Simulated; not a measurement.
Chalcopyrite AgInS2, treated with dielectric-dependent PBEsol hybrid (plane waves, PAW).

Run with plane-wave cutoff 460 eV, 6×6×6 k mesh, Fermi–Dirac smearing 0.01 eV, no spin polarisation, scalar-relativistic PAW data made under PBE.

Cell (relaxed with PBEsol):

```cif
data_Ag2In2S4
_chemical_formula_sum 'In2 Ag2 S4'
_space_group_name_H-M_alt 'P 1'
_space_group_IT_number 1
_cell_length_a 6.99789
_cell_length_b 6.99789
_cell_length_c 6.99789
_cell_angle_alpha 131.020
_cell_angle_beta 131.020
_cell_angle_gamma 71.781
loop_
_space_group_symop_operation_xyz
  'x, y, z'
loop_
_atom_site_label
_atom_site_type_symbol
_atom_site_fract_x
_atom_site_fract_y
_atom_site_fract_z
_atom_site_occupancy
In1 In 0.25000 0.75000 0.50000 1
In2 In 0.50000 0.50000 0.00000 1
Ag1 Ag 0.00000 0.00000 0.00000 1
Ag2 Ag 0.75000 0.25000 0.50000 1
S1 S 0.62064 0.62500 0.49564 1
S2 S 0.37500 0.87064 0.99564 1
S3 S 0.12936 0.12500 0.50436 1
S4 S 0.87500 0.37936 0.00436 1
```

Question: Give the computed band gap.

Answer: 
* **band gap**: 0.93 eV (on the SCF k mesh)

Measured, for comparison: band gap 1.87 eV (temperature not stated, not corrected to a static lattice, direct or pseudo-direct at Γ; as tabulated in Ghosh et al. (2024), arXiv:2401.16805).

Note: cell and atoms aren't relaxed at this level (largest force component 0.17 eV/Å, pressure -0.3 GPa).

Spin–orbit coupling is not included.

Static lattice: no zero-point or thermal effects.

Cost on a shared machine: very roughly 29 core-minutes.
